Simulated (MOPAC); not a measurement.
MOPAC input (PM3):

```
PM3 FORCE THERMO(298,298) PRECISE LET UHF MS=0.5 GEO-OK AUX(PRECISION=9) THREADS=1
CHO2

O    -1.05924126 1   -0.38677094 1   -0.00056892 1
C    -0.00017426 1    0.38775451 1    0.00398224 1
O     1.17386203 1    0.26629542 1   -0.00103640 1
H    -0.82801142 1   -1.31476564 1   -0.01084089 1
```

Output:

```
 *******************************************************************************
 **                                                                           **
 **                              MOPAC v23.2.5                                **
 **                                                                           **
 *******************************************************************************
 ** MOPAC's Digital Object Identifier: https://doi.org/10.5281/zenodo.6511958 **
 **                                                                           **
 ** Please cite the open-source release paper for use of this MOPAC version:  **
 ** J. E. Moussa and J. J. P. Stewart (2026)                                  **
 ** MOPAC: An open-source semiempirical molecular orbital program             **
 ** J. Open Source Softw., 11(119), 8025, https://doi.org/10.21105/joss.08025 **
 *******************************************************************************

                              PM3 CALCULATION RESULTS

 *******************************************************************************
 *  PM3        - The PM3 Hamiltonian to be used
 *  GEO-OK     - OVERRIDE INTERATOMIC DISTANCE AND OTHER SAFETY CHECKS
 *  UHF        - UNRESTRICTED HARTREE-FOCK CALCULATION
 *  MS=        - IN MECI, MAGNETIC COMPONENT OF SPIN =  0.5
 *  LET        - OVERRIDE SOME SAFETY CHECKS
 *  PRECISE    - TIGHTER CRITERIA TO BE USED
 *  FORCE      - FORCE CALCULATION SPECIFIED
 *  AUX        - OUTPUT AUXILIARY INFORMATION
 *  THERMO     - THERMODYNAMIC QUANTITIES TO BE CALCULATED
 *******************************************************************************
PM3 FORCE THERMO(298,298) PRECISE LET UHF MS=0.5 GEO-OK AUX(PRECISION=9) THREADS=1
 CHO2

   ATOM   CHEMICAL          X               Y               Z
  NUMBER   SYMBOL      (ANGSTROMS)     (ANGSTROMS)     (ANGSTROMS)

     1       O         -1.05924126  *  -0.38677094  *  -0.00056892  *
     2       C         -0.00017426  *   0.38775451  *   0.00398224  *
     3       O          1.17386203  *   0.26629542  *  -0.00103640  *
     4       H         -0.82801142  *  -1.31476564  *  -0.01084089  *

          CARTESIAN COORDINATES

    NO.       ATOM           X           Y           Z

     1         O         -1.0592     -0.3868     -0.0006
     2         C         -0.0002      0.3878      0.0040
     3         O          1.1739      0.2663     -0.0010
     4         H         -0.8280     -1.3148     -0.0108

  H: (PM3): J. J. P. STEWART, J. COMP. CHEM. 10, 209 (1989).
  C: (PM3): J. J. P. STEWART, J. COMP. CHEM. 10, 209 (1989).
  O: (PM3): J. J. P. STEWART, J. COMP. CHEM. 10, 209 (1989).

           Empirical Formula: C H O2  =     4 atoms

      MOLECULAR POINT GROUP   :   Cs

          UHF CALCULATION, NO. OF ALPHA ELECTRONS =    9
                           NO. OF BETA  ELECTRONS =    8

          HEAT OF FORMATION =     -58.805080 KCALS/MOLE

          CARTESIAN COORDINATE DERIVATIVES

   NUMBER  ATOM         X            Y            Z

     1       O     -0.007229     0.015685     0.000000
     2       C     -0.002817    -0.017296     0.000000
     3       O      0.001417     0.012924     0.000000
     4       H      0.008629    -0.011313     0.000000

 DIPOLE           X         Y         Z       TOTAL
 POINT-CHG.    -1.322    -0.120    -0.000     1.328
 HYBRID        -0.343     0.988    -0.000     1.046
 SUM           -1.665     0.868    -0.000     1.878

          GRADIENT NORM =   0.03125

          MOLECULAR WEIGHT =   45.02

          ROTATIONAL CONSTANTS IN CM(-1)

          A =    5.97102821   B =    0.37564987   C =    0.35341574

           PRINCIPAL MOMENTS OF INERTIA IN UNITS OF 10**(-40)*GRAM-CM**2

          A =        4.6881   B =       74.5182   C =       79.2063

          ORIENTATION OF MOLECULE IN FORCE CALCULATION

    NO.       ATOM         X         Y         Z

     1          O      -1.1196   -0.3010    0.0000
     2          C       0.1925   -0.3010    0.0000
     3          O       1.0684    0.4901    0.0000
     4          H      -1.4808    0.5846   -0.0000

    FIRST DERIVATIVES WILL BE USED IN THE CALCULATION OF SECOND DERIVATIVES

    FOR POINT-GROUP Cs   THERE ARE   2 UNIQUE SYMMETRY FUNCTIONS.

(To convert to Hartree/Bohr^2, multiply by (10^(-21) x N x a0^2)/(4.184 x 627.51) =  0.0642)

           FORCE MATRIX IN MILLIDYNES/ANGSTROM

                  O  1       C  2       O  3       H  4
 ------------------------------------------------------
     O    1  12.077258
     C    2   6.468482  20.656199
     O    3   1.521325  16.005901  17.223963
     H    4   7.630078   1.179951   0.113723   8.074313

          HEAT OF FORMATION =     -58.805080 KCALS/MOLE

          ZERO POINT ENERGY      13.197 KCAL/MOL

           NORMAL COORDINATE ANALYSIS (Total motion = 1 Angstrom)

   Root No.       1         2         3         4         5         6

                 1 A"      1 A'      2 A'      3 A'      4 A'      5 A'

                 334.7     496.6    1163.2    1365.5    2090.4    3780.9

           1    0.0000   -0.0819    0.1883    0.0696   -0.0705    0.0200
           2   -0.0000   -0.1010    0.0482   -0.0536   -0.0006   -0.0528
           3   -0.0925    0.0000   -0.0000    0.0000    0.0000    0.0000
           4   -0.0000   -0.0817   -0.0998   -0.1094    0.4528    0.0054
           5    0.0000    0.2235    0.0424    0.1007    0.3260   -0.0015
           6    0.1305   -0.0000   -0.0000   -0.0000   -0.0000    0.0000
           7    0.0000    0.1680   -0.0794   -0.0302   -0.2699   -0.0002
           8   -0.0000   -0.0523   -0.0642   -0.0366   -0.2442   -0.0001
           9   -0.0512    0.0000    0.0000   -0.0000    0.0000   -0.0000
          10   -0.0000   -0.3935   -0.5388    0.6775    0.0076   -0.3789
          11    0.0000   -0.2306   -0.2526    0.2314   -0.0000    0.8577
          12    0.7259   -0.0000   -0.0000   -0.0000   -0.0000   -0.0000

           MASS-WEIGHTED COORDINATE ANALYSIS (NORMAL COORDINATES)

   Root No.       1         2         3         4         5         6

                 1 A"      1 A'      2 A'      3 A'      4 A'      5 A'

                 334.7     496.6    1163.2    1365.5    2090.4    3780.9

           1    0.0000   -0.2545    0.6684    0.2871   -0.1157    0.0826
           2   -0.0000   -0.3138    0.1713   -0.2210   -0.0009   -0.2179
           3   -0.3869    0.0000   -0.0000    0.0000    0.0000    0.0000
           4   -0.0000   -0.2201   -0.3070   -0.3906    0.6440    0.0195
           5    0.0000    0.6020    0.1305    0.3597    0.4636   -0.0055
           6    0.4729   -0.0000   -0.0000   -0.0000   -0.0000    0.0000
           7    0.0000    0.5222   -0.2819   -0.1245   -0.4431   -0.0009
           8   -0.0000   -0.1626   -0.2278   -0.1508   -0.4008   -0.0005
           9   -0.2141    0.0000    0.0000   -0.0000    0.0000   -0.0000
          10   -0.0000   -0.3070   -0.4801    0.7009    0.0031   -0.3929
          11    0.0000   -0.1800   -0.2251    0.2394   -0.0000    0.8893
          12    0.7621   -0.0000   -0.0000   -0.0000   -0.0000   -0.0000

          DESCRIPTION OF VIBRATIONS

 VIBRATION          1    1A"         ATOM PAIR     ENERGY CONTRIBUTION    RADIAL
 FREQUENCY           334.72         O 1 -- H 4         +71.2% ( 73.0%)      0.0%
 TRANSITION DIPOLE   1.0002         O 1 -- C 2         +18.9% ( 37.6%)      0.0%
 TRAVEL (Ang.)       0.3888         C 2 -- O 3          +9.9% ( 27.2%)      0.0%
 REDUCED MASS        1.3328
 EFFECTIVE MASS      4.6089
 FORCE CONSTANT      0.0880

 VIBRATION          2    1A'         ATOM PAIR     ENERGY CONTRIBUTION    RADIAL
 FREQUENCY           496.59         O 1 -- C 2         +49.2% (127.5%)      0.1%
 TRANSITION DIPOLE   0.7741         C 2 -- O 3         +31.8% (102.4%)      0.1%
 TRAVEL (Ang.)       0.1865         O 1 -- H 4         +19.0% ( 79.3%)    100.0%
 REDUCED MASS        3.9026
 EFFECTIVE MASS     17.6090
 FORCE CONSTANT      0.5670

 VIBRATION          3    2A'         ATOM PAIR     ENERGY CONTRIBUTION    RADIAL
 FREQUENCY          1163.25         O 1 -- H 4         +45.8% ( 81.9%)      0.3%
 TRANSITION DIPOLE   1.1133         O 1 -- C 2         +43.5% ( 79.9%)     99.8%
 TRAVEL (Ang.)       0.1184         C 2 -- O 3         +10.7% ( 39.6%)     38.0%
 REDUCED MASS        4.1320
 EFFECTIVE MASS     11.3167
 FORCE CONSTANT      3.2942

 VIBRATION          4    3A'         ATOM PAIR     ENERGY CONTRIBUTION    RADIAL
 FREQUENCY          1365.46         O 1 -- H 4         +52.0% ( 71.7%)     19.0%
 TRANSITION DIPOLE   0.2982         O 1 -- C 2         +32.3% ( 56.5%)     57.7%
 TRAVEL (Ang.)       0.1781         C 2 -- O 3         +15.7% ( 39.4%)      6.3%
 REDUCED MASS        1.5572
 EFFECTIVE MASS      6.0491
 FORCE CONSTANT      1.7106

 VIBRATION          5    4A'         ATOM PAIR     ENERGY CONTRIBUTION    RADIAL
 FREQUENCY          2090.38         C 2 -- O 3         +69.0% ( 98.8%)     99.6%
 TRANSITION DIPOLE   6.0475         O 1 -- C 2         +30.8% ( 66.0%)     72.8%
 TRAVEL (Ang.)       0.0689         O 1 -- H 4          +0.2% (  5.4%)     13.7%
 REDUCED MASS        6.8034
 EFFECTIVE MASS     13.4240
 FORCE CONSTANT     17.5156

 VIBRATION          6    5A'         ATOM PAIR     ENERGY CONTRIBUTION    RADIAL
 FREQUENCY          3780.89         O 1 -- H 4         +99.6% (100.0%)    100.0%
 TRANSITION DIPOLE   0.1638         O 1 -- C 2          +0.4% (  5.9%)      8.1%
 TRAVEL (Ang.)       0.1372
 REDUCED MASS        0.9478
 EFFECTIVE MASS      1.3687
 FORCE CONSTANT      7.9828

      SYMMETRY NUMBER FOR POINT-GROUP Cs  =  1

          SYSTEM IS A GROUND STATE

 CHO2

          MOLECULE IS NOT LINEAR

          THERE ARE  6 GENUINE VIBRATIONS IN THIS SYSTEM
          THIS THERMODYNAMICS CALCULATION IS LIMITED TO
          MOLECULES WHICH HAVE NO INTERNAL ROTATIONS

                    CALCULATED THERMODYNAMIC PROPERTIES
                                          *
   TEMP. (K)   PARTITION FUNCTION   H.O.F.    ENTHALPY  HEAT CAPACITY ENTROPY
                                   KCAL/MOL   CAL/MOLE    CAL/K/MOL  CAL/K/MOL

 298.00  VIB.     0.1380D+01                   397.0598     3.2196     1.9721
         ROT.     0.5934D+04                   888.2803     2.9808    20.2466
         INT.     0.8187D+04                  1285.3401     6.2004    22.2186
         TRA.     0.2920D+27                  1480.4672     4.9680    37.3367
         TOT.                      -58.805    2765.8073    11.1685    59.5554

   *: NOTE: HEATS OF FORMATION ARE RELATIVE TO THE
            ELEMENTS IN THEIR STANDARD STATE AT 298K
              (=  Standard Enthalpy of Formation).

            Hvib:  Zero-point energy is not included.
                   frequencies of less than zero cm-1 are not included.
            Hrot = (3/2)RT
            Htra = (3/2)RT + pV = (5/2)RT

            Heat capacity is Cp, not Cv

          For more information, see: HTTP://OpenMOPAC.net/Manual/thermochemistry.html

           FORCE CONSTANT IN CARTESIAN COORDINATES (Millidynes/A)

    ATOM   CHEMICAL       X               Y               Z
   NUMBER   SYMBOL  FORCE CONSTANT  FORCE CONSTANT  FORCE CONSTANT

      1       O        8.767580        7.861720        0.158372
      2       C       15.863274        9.152576        0.181097
      3       O       10.006735        7.741356        0.047841
      4       H        2.053446        6.822852        0.038480

 **********************
 *                    *
 * JOB ENDED NORMALLY *
 *                    *
 **********************

 == MOPAC DONE ==
```
